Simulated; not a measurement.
## How well does each level of theory give the magnetic moment of hcp Co?

Reference value: 1.57 μB (measured, temperature not stated, spin, per atom, our sources range from 1.52 to 1.58; as tabulated in Fu and Singh (2018), arXiv:1808.09261).

```
level (code)            value (μB)  cell (Å³/atom)  difference (μB)
----------------------  ----------  --------------  ---------------
LDA                  1.51           10.01            -0.06
PBE                  1.62           10.86            +0.05
PBE-D4               1.60           10.57            +0.03
PBEsol-D3(BJ)        1.55           10.11            -0.02
r²SCAN-D4            1.75           10.55            +0.18
r²SCAN0              2.22           12.13            +0.65
Hartree–Fock         2.41           10.63            +0.84
```

Once the reference is moved by up to 0.10 μB (a margin picked here for doubts on the reference and the settings, and for temperature and zero-point motion) and values within 0.02 μB count as equal, the nearest can be PBEsol-D3(BJ) (-0.02 μB), PBE-D4 (+0.03 μB), PBE (+0.05 μB) or LDA (-0.06 μB). Of all the levels in the table, Hartree–Fock (+0.84 μB) misses by most. Within 0.4 μB: LDA, PBE, PBE-D4, PBEsol-D3(BJ), r²SCAN-D4.

Computed moments are spin moments: for ferromagnetic elements the cell's total per atom, else within a sphere about the site; measured ones can hold an orbital part. Other magnetic orders were not compared. Spin-polarised runs: LDA (parallel moments), PBE (parallel moments), PBE-D4 (parallel moments), PBEsol-D3(BJ) (parallel moments), r²SCAN-D4 (parallel moments), r²SCAN0 (parallel moments), Hartree–Fock (parallel moments). Hartree–Fock: exact exchange on metals is sensitive to the k mesh and can open a false gap. Hartree–Fock: the PAW data were made under another functional than the one run. Hartree–Fock: the run warned that the count of filled bands differs between k points. Values are at the level's own equilibrium cell; Hartree–Fock at the r²SCAN cell. The r²SCAN0 cell came out strongly stretched along c (a 2.50 Å, c 4.48 Å, against 2.49 Å and 4.03 Å with PBE), on a coarser k mesh than PBE's. Its moment belongs to that cell and may be that of a higher magnetic state, so it doesn't show what the hybrid gives at the real cell of Co. Cutoffs and k meshes differ between the levels. The program's density-functional and Hartree–Fock values are scalar-relativistic unless marked +SOC, with PAW data made under PBE.

Differences are worked out from the printed values.

The program is a quantum-chemistry and plane-wave code.
